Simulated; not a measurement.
**C2H+ (singlet): trial inputs and their diagnosis**

2 inputs are run for C2H+ (singlet) as typed; the log has to tell whether the result can be used and what must change.

Computed with an electronic-structure code, Gaussian basis. Level: the settings change from run to run.

9 further runs of the same task are left out: 3 that didn't finish, 6 set aside as unsound or not needed. Runs told in other sessions of the task aren't counted.

## (1) What is computed

The geometry is a PBE0/def2-TZVP stationary point (not a proven minimum) of the parent state, kept for this charge and spin.

3 atoms, charge 1, spin multiplicity 1.

Atoms are counted from 1 here; the program's logs count them from 0.

Bond lengths: C1–C2 1.200 Å, C1–H3 1.066 Å. Angles: C2–C1–H3 180.0°.

## (2) Try 1

The input, in.yaml:

```yaml
crystal:
  periodic: [false, false, false]
  atoms:
    - {symbol: C, position_ang: [0.000000, 0.000000, 0.044733]}
    - {symbol: C, position_ang: [0.000000, 0.000000, -1.155483]}
    - {symbol: H, position_ang: [0.000000, 0.000000, 1.110750]}
basis:
  gaussian: {orbitals: 6-31G}
total_charge: 1
correlation: {method: fic_mrcisd_q, electrons: valence, active_space: {window: {electrons: 2, orbitals: 2}, states: [{multiplicity: 1, weights: [0]}]}}
```

Started as:

```bash
> dft run in.yaml --threads 1 --pin off --events-out ev --progress --plain --max-ram 2393MiB
```

Standard output:

```text
Error: set 0 asks for 1 states and needs as many positive weights; it has [0.0]
```

Wall time 0.03 s (1 thread of Intel Xeon at 2.60GHz, shared host).

What is wrong: The run was refused. The list of states asked for (weights, spin or count) can't be met. Fix: mend what the message names.

## (3) Try 2

The input, in.yaml:

```yaml
crystal:
  periodic: [false, false, false]
  atoms:
    - {symbol: C, position_ang: [0.000000, 0.300000, -0.855483]}
    - {symbol: C, position_ang: [0.000000, 0.000000, -1.155483]}
    - {symbol: H, position_ang: [0.000000, 0.000000, 1.110750]}
basis:
  gaussian: {orbitals: 6-31G}
total_charge: 1
magnetization: {spin_polarized: false}
correlation: {method: ccsdt_q, electrons: valence, diis_vectors: 2}
```

The command is unchanged.

Standard output, cut to the lines that bear on the results:

```text
Functional definition: HF
  name "HF"
  cite "Fock, Z. Phys. 61, 126 (1930) doi:10.1007/BF01340294"
  parent pbe
[...]
441 factors; integrals over basis functions are off by at most 1.2e-7 eV
[...]
a density is far from that of the atoms, so the factors are made again for it
456 factors; integrals over basis functions are off by at most 1.6e-8 eV
[...]
mean field -1857.62744559 eV, -68.2665494804 hartree, gradient 3.4e-6 eV, S^2 0.000000; 1 other end points of the search recorded, 0 dependent functions left out; unrestricted orbitals would lower it
unrestricted determinant -1858.81883399 eV, -68.3103321965 hartree, S^2 0.8283
2 core orbitals not correlated: weight in the atoms' cores, before any rotation towards them, 0.998 or more for the frozen orbitals, at most 0.000 for the correlated occupied ones
reference -1857.62744559 eV, -68.2665494804 hartree; 4, 4 occupied and 14, 14 virtual orbitals, 456 factors
second order -2.65898185 eV of doubles, -0.00000000 eV of singles
cycle   1  -3.02427784 eV  change   -3.7e-1 eV  update   1.2e-1
[...]
cycle  17  -3.69023053 eV  change   -4.4e-7 eV  update   1.2e-7
perturbative correction -0.00608067 eV, -0.0002234607 hartree
Total energy: -1861.32375680 eV, -68.4023864119 hartree
```

Wall time 0.69 s (1 thread of Intel Xeon at 2.60GHz, shared host).

**Diagnosis.** The run converged, which proves nothing about the input. One atom lies on top of another. The shortest distance is 0.42 Å, against 1.07 Å in the geometry of step 1. Its energy belongs to another geometry. Cure: restore its position.

## (4) Summary

```tsv
try	level	ended	cause	time
1	MRCISD+Q(2,2)/6-31G	refused	the list of states asked for (weights, spin or count) can't be met	0.03 s
2	CCSDT(Q) on RHF/6-31G	converged	one atom lies on top of another	0.69 s
```

1 refused, 1 converged. The input that converges on a wrong geometry or spin is the dangerous one: no error points at it, so geometry and ⟨S²⟩ have to be checked.
